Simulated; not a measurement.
System: chalcopyrite AgAlS₂. Method: r²SCAN-D4 (PAW).

Numerical settings: plane-wave cutoff 560 eV, 8×8×8 k mesh, Fermi–Dirac smearing 0.01 eV, no spin polarisation, scalar-relativistic PAW data made under PBE.

Cell (relaxed at this level):

```yaml
crystal:
  lattice:
    - [-2.85532, 2.85532, 5.14393]
    - [2.85532, -2.85532, 5.14393]
    - [2.85532, 2.85532, -5.14393]
  atoms:
    - { symbol: Al, position: [0.50000, 0.50000, 0.00000] }
    - { symbol: Al, position: [0.25000, 0.75000, 0.50000] }
    - { symbol: Ag, position: [0.00000, 0.00000, 0.00000] }
    - { symbol: Ag, position: [0.75000, 0.25000, 0.50000] }
    - { symbol: S, position: [0.87500, 0.83057, 0.45557] }
    - { symbol: S, position: [0.16943, 0.62500, 0.04443] }
    - { symbol: S, position: [0.37500, 0.41943, 0.54443] }
    - { symbol: S, position: [0.58057, 0.12500, 0.95557] }
```

Problem. What does this level give for the bulk modulus, band gap, smallest direct gap on the k points sampled and pressure derivative B′ of the bulk modulus?

Solution. 
- bulk modulus = 72.7 GPa
- band gap = 2.55 eV
- smallest direct gap on the k points sampled = 2.56 eV
- pressure derivative B′ of the bulk modulus = 4.6

Measured, for comparison: band gap 3.6 eV (temperature not stated, not corrected to a static lattice, direct or pseudo-direct at Γ; as tabulated in Ghosh et al. (2024), arXiv:2401.16805).

Note: the bulk modulus comes from volumes at which shape and atoms were relaxed.

Spin–orbit coupling is not included.

The computed numbers hold no vibrational or temperature effects.

The result took roughly 40 core-minutes.
